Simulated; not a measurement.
# AlNH (doublet): from Hartree-Fock to the top rungs at distance Al1–N2 = 3.230 Å, cc-pVDZ, part 2 of 2

Gaussian basis; cc-pVDZ, core rule «outside noble gas», up to 6 orbitals frozen. Earlier steps stand in the parts before.

## Step 9: CASSCF and MRCISD+Q, 3 electrons in 3 orbitals

Contents of in.yaml:

```yaml
crystal:
  periodic: [false, false, false]
  atoms:
    - {symbol: Al, position_ang: [0.000000, 0.000000, 0.549968]}
    - {symbol: N, position_ang: [0.000000, 0.000000, -2.680032]}
    - {symbol: H, position_ang: [0.000000, 0.000000, 2.130063]}
basis:
  gaussian: {orbitals: cc-pVDZ}
magnetization: {spin_polarized: false, initial_magnetization: 1}
correlation: {method: fic_mrcisd_q, electrons: outside_noble_gas, active_space: {window: {electrons: 3, orbitals: 3}}}
```

On the command line:

```bash
$ dft run in.yaml --threads 1 --pin off --events-out ev --progress --plain --max-ram 8192MiB --backend cpu
```

Log:

```text
Functional definition: HF
  name "HF"
  cite "Fock, Z. Phys. 61, 126 (1930) doi:10.1007/BF01340294"
  parent pbe
  exchange = exact_x
  correlation = 0
360 factors; integrals over basis functions are off by at most 1.1e-3 eV
mean field evaluation 1: about -8061.7132 eV, gradient 4.2e1 eV
mean field evaluation 2: about -8061.7191 eV, gradient 4.2e1 eV
mean field evaluation 4: about -8064.4988 eV, gradient 3.8e1 eV
mean field evaluation 8: about -8073.7036 eV, gradient 3.4e0 eV
mean field evaluation 16: about -8073.8237 eV, gradient 2.0e-3 eV
mean field evaluation 32: about -8073.2582 eV, gradient 2.9e-5 eV
mean field evaluation 64: about -8073.5122 eV, gradient 3.1e-1 eV
mean field evaluation 96: about -8073.7934 eV, gradient 4.0e-1 eV
mean field evaluation 128: about -8073.8237 eV, gradient 5.3e-2 eV
mean field evaluation 160: about -8070.1408 eV, gradient 1.3e1 eV
mean field evaluation 192: about -8069.5866 eV, gradient 1.2e0 eV
mean field evaluation 224: about -8073.4719 eV, gradient 4.2e-1 eV
mean field evaluation 256: about -8069.6992 eV, gradient 4.3e-6 eV
mean field -8073.82371316 eV, -296.7075488243 hartree, gradient 1.8e-6 eV, S^2 0.750000; 17 other end points of the search recorded, 0 dependent functions left out
reference -8073.82371316 eV, -296.7075488243 hartree; 11, 10 occupied and 26, 27 virtual orbitals, 360 factors
state -8074.47301774 eV, -296.7314103275 hartree
contracted CI cycle   1: correlation 0.00000000 eV, 0.0000000000 hartree, residual 1.72e1 eV
contracted CI cycle   2: correlation -4.25905005 eV, -0.1565172026 hartree, residual 2.62e0 eV
contracted CI cycle   3: correlation -4.38053332 eV, -0.1609816303 hartree, residual 1.02e0 eV
contracted CI cycle   4: correlation -4.39973091 eV, -0.1616871287 hartree, residual 3.78e-1 eV
contracted CI cycle   5: correlation -4.40304243 eV, -0.1618088250 hartree, residual 1.57e-1 eV
contracted CI cycle   6: correlation -4.40368982 eV, -0.1618326160 hartree, residual 9.31e-2 eV
contracted CI cycle   7: correlation -4.40392728 eV, -0.1618413424 hartree, residual 5.26e-2 eV
contracted CI cycle   8: correlation -4.40398842 eV, -0.1618435894 hartree, residual 3.03e-2 eV
contracted CI cycle   9: correlation -4.40400517 eV, -0.1618442047 hartree, residual 1.00e-2 eV
contracted CI cycle  10: correlation -4.40400755 eV, -0.1618442924 hartree, residual 4.04e-3 eV
contracted CI cycle  11: correlation -4.40400792 eV, -0.1618443059 hartree, residual 1.74e-3 eV
contracted CI cycle  12: correlation -4.40400799 eV, -0.1618443084 hartree, residual 8.21e-4 eV
contracted CI cycle  13: correlation -4.40400800 eV, -0.1618443089 hartree, residual 3.30e-4 eV
state -8074.47301774 eV, -296.7314103275 hartree; corrected -8079.32116746 eV, -296.9095765435 hartree
state -8074.32958724 eV, -296.7261393539 hartree
contracted CI cycle   1: correlation 0.00000000 eV, 0.0000000000 hartree, residual 1.67e1 eV
contracted CI cycle   2: correlation -4.05553305 eV, -0.1490380905 hartree, residual 3.03e0 eV
contracted CI cycle   3: correlation -4.21359415 eV, -0.1548467291 hartree, residual 1.46e0 eV
contracted CI cycle   4: correlation -4.25682883 eV, -0.1564355740 hartree, residual 8.69e-1 eV
contracted CI cycle   5: correlation -4.28570565 eV, -0.1574967776 hartree, residual 8.34e-1 eV
contracted CI cycle   6: correlation -4.30790486 eV, -0.1583125836 hartree, residual 6.91e-1 eV
contracted CI cycle   7: correlation -4.32018345 eV, -0.1587638136 hartree, residual 4.20e-1 eV
contracted CI cycle   8: correlation -4.32414690 eV, -0.1589094674 hartree, residual 2.35e-1 eV
contracted CI cycle   9: correlation -4.32555681 eV, -0.1589612808 hartree, residual 1.65e-1 eV
contracted CI cycle  10: correlation -4.32612867 eV, -0.1589822963 hartree, residual 9.78e-2 eV
contracted CI cycle  11: correlation -4.32631737 eV, -0.1589892308 hartree, residual 4.55e-2 eV
contracted CI cycle  12: correlation -4.32636201 eV, -0.1589908714 hartree, residual 2.35e-2 eV
contracted CI cycle  13: correlation -4.32637807 eV, -0.1589914616 hartree, residual 1.77e-2 eV
contracted CI cycle  14: correlation -4.32638862 eV, -0.1589918491 hartree, residual 1.47e-2 eV
contracted CI cycle  15: correlation -4.32639479 eV, -0.1589920761 hartree, residual 1.08e-2 eV
contracted CI cycle  16: correlation -4.32639772 eV, -0.1589921835 hartree, residual 5.84e-3 eV
contracted CI cycle  17: correlation -4.32639863 eV, -0.1589922172 hartree, residual 3.26e-3 eV
contracted CI cycle  18: correlation -4.32639890 eV, -0.1589922269 hartree, residual 1.88e-3 eV
contracted CI cycle  19: correlation -4.32639898 eV, -0.1589922298 hartree, residual 1.02e-3 eV
contracted CI cycle  20: correlation -4.32639900 eV, -0.1589922308 hartree, residual 5.91e-4 eV
contracted CI cycle  21: correlation -4.32639901 eV, -0.1589922311 hartree, residual 3.39e-4 eV
state -8074.32958724 eV, -296.7261393539 hartree; corrected -8079.19446264 eV, -296.9049202273 hartree
state -8074.47301774 eV, -296.7314103275 hartree; corrected -8079.32116746 eV, -296.9095765435 hartree
state -8074.25363168 eV, -296.7233480387 hartree
contracted CI cycle   1: correlation 0.00000000 eV, 0.0000000000 hartree, residual 1.72e1 eV
contracted CI cycle   2: correlation -4.16568369 eV, -0.1530860520 hartree, residual 2.59e0 eV
contracted CI cycle   3: correlation -4.32686917 eV, -0.1590095090 hartree, residual 1.05e0 eV
contracted CI cycle   4: correlation -4.35732493 eV, -0.1601287376 hartree, residual 6.03e-1 eV
contracted CI cycle   5: correlation -4.37337491 eV, -0.1607185635 hartree, residual 5.05e-1 eV
contracted CI cycle   6: correlation -4.38163409 eV, -0.1610220829 hartree, residual 3.65e-1 eV
contracted CI cycle   7: correlation -4.38499977 eV, -0.1611457693 hartree, residual 1.87e-1 eV
contracted CI cycle   8: correlation -4.38602751 eV, -0.1611835380 hartree, residual 9.83e-2 eV
contracted CI cycle   9: correlation -4.38627298 eV, -0.1611925591 hartree, residual 3.99e-2 eV
contracted CI cycle  10: correlation -4.38630946 eV, -0.1611938996 hartree, residual 1.66e-2 eV
contracted CI cycle  11: correlation -4.38631702 eV, -0.1611941774 hartree, residual 7.94e-3 eV
contracted CI cycle  12: correlation -4.38631876 eV, -0.1611942414 hartree, residual 3.83e-3 eV
contracted CI cycle  13: correlation -4.38631919 eV, -0.1611942570 hartree, residual 1.95e-3 eV
contracted CI cycle  14: correlation -4.38631930 eV, -0.1611942611 hartree, residual 9.79e-4 eV
state -8074.25363168 eV, -296.7233480387 hartree; corrected -8079.15122794 eV, -296.9033313816 hartree
state -8074.47301774 eV, -296.7314103275 hartree; corrected -8079.32116746 eV, -296.9095765435 hartree
the orbitals are reached from those of the next higher spin: the first search ends at -8074.32932187 eV, -296.7261296018 hartree
Total energy: -8079.32116746 eV, -296.9095765435 hartree
```

Run time: 4.5 s. Hardware: 1 thread of AMD EPYC 7R13, shared host.

From the report: 4 determinants; active occupations 1.31, 1.00, 0.69.

## Step 10: CASSCF and NEVPT2, 3 electrons in 3 orbitals

Edit in.yaml of step 9 so:

```diff
@@ -9,2 +9,2 @@
 magnetization: {spin_polarized: false, initial_magnetization: 1}
-correlation: {method: fic_mrcisd_q, electrons: outside_noble_gas, active_space: {window: {electrons: 3, orbitals: 3}}}
+correlation: {method: sc_nevpt2, electrons: outside_noble_gas, active_space: {window: {electrons: 3, orbitals: 3}}}
```

Same command.

Log, shortened:

```text
Functional definition: HF
  name "HF"
  cite "Fock, Z. Phys. 61, 126 (1930) doi:10.1007/BF01340294"
  parent pbe
[...]
360 factors; integrals over basis functions are off by at most 1.1e-3 eV
[...]
mean field -8073.82371316 eV, -296.7075488243 hartree, gradient 1.8e-6 eV, S^2 0.750000; 17 other end points of the search recorded, 0 dependent functions left out
reference -8073.82371316 eV, -296.7075488243 hartree; 11, 10 occupied and 26, 27 virtual orbitals, 360 factors
state -8074.47301774 eV, -296.7314103275 hartree
state -8074.47301774 eV, -296.7314103275 hartree; corrected -8078.19522339 eV, -296.8681988620 hartree
state -8074.32958724 eV, -296.7261393539 hartree
state -8074.32958724 eV, -296.7261393539 hartree; corrected -8077.79375114 eV, -296.8534450291 hartree
state -8074.47301774 eV, -296.7314103275 hartree; corrected -8078.19522339 eV, -296.8681988620 hartree
state -8074.25363168 eV, -296.7233480387 hartree
state -8074.25363168 eV, -296.7233480387 hartree; corrected -8077.72332249 eV, -296.8508568241 hartree
state -8074.47301774 eV, -296.7314103275 hartree; corrected -8078.19522339 eV, -296.8681988620 hartree
the orbitals are reached from those of the next higher spin: the first search ends at -8074.32932187 eV, -296.7261296018 hartree
Total energy: -8078.19522339 eV, -296.8681988620 hartree
```

Run time: 3.4 s. Hardware: 1 thread of AMD EPYC 7R13, shared host.

From the report: 4 determinants; active occupations 1.31, 1.00, 0.69.

## Step 11: All levels against the top one

No level here is safe as a reference; UCCSDT(Q) serves as a yardstick only. Rows without a time come out of other runs: HF, MP2 and CCSD of CCSD(T), CCSDT of CCSDT(Q), CASSCF and MRCISD of the multireference runs.

```
       method  energy from the lowest RHF (kcal/mol)  from UCCSDT(Q) (kcal/mol)   time
          RHF                                   0.00                    +149.44       
          UHF                                 -59.64                     +89.80       
         RMP2                                 -89.28                     +60.16       
         UMP2                                -127.08                     +22.36       
         CISD                                -109.36                     +40.08  2.6 s
        RCCSD                                -121.63                     +27.81       
        UCCSD                                -146.62                      +2.82       
     RCCSD(T)                                -130.41                     +19.03  8.5 s
     UCCSD(T)                                -147.89                      +1.55   28 s
       UCCSDT                                -149.17                      +0.27       
    UCCSDT(Q)                                -149.44                          0   58 s
  CASSCF pair                                 -14.97                    +134.47       
  NEVPT2 pair                                -100.81                     +48.63  3.4 s
  MRCISD pair                                -116.53                     +32.91       
MRCISD+Q pair                                -126.77                     +22.67  4.5 s
```

Among the levels timed on like hardware and quicker than the yardstick, those that no quicker one beats, quickest first: CISD (2.6 s, +40.08 kcal/mol); MRCISD+Q pair (4.5 s, +22.67 kcal/mol); RCCSD(T) (8.5 s, +19.03 kcal/mol); UCCSD(T) (28 s, +1.55 kcal/mol).

The program flags RCCSD(T) as in doubt (see the logs), so those rows may rest on another solution; read them beside their warnings.

## Step 12: Outcome

What follows sums up all 2 parts.

| quantity | value |
| --- | --- |
| UCCSDT(Q) below the RHF energy | -6.4803 eV |
| RMP2 from UCCSDT(Q) | +60.16 kcal/mol |
| UMP2 from UCCSDT(Q) | +22.36 kcal/mol |
| RCCSD from UCCSDT(Q) | +27.81 kcal/mol |
| RCCSD(T) from UCCSDT(Q) | +19.03 kcal/mol |
| UCCSD(T) from UCCSDT(Q) | +1.55 kcal/mol |
| NEVPT2 pair from UCCSDT(Q) | +48.63 kcal/mol |
| MRCISD+Q pair from UCCSDT(Q) | +22.67 kcal/mol |
| T1 diagnostic | 0.062 |

**Reading.** RCCSD(T) misses by +19.03 kcal/mol, 12.7 % of the correlation energy. CCSD(T) misses by +19.03 kcal/mol on the restricted determinant and by +1.55 kcal/mol on the unrestricted one; the two need not hold the same state or core. Warnings: spin contamination; large T1 diagnostic.
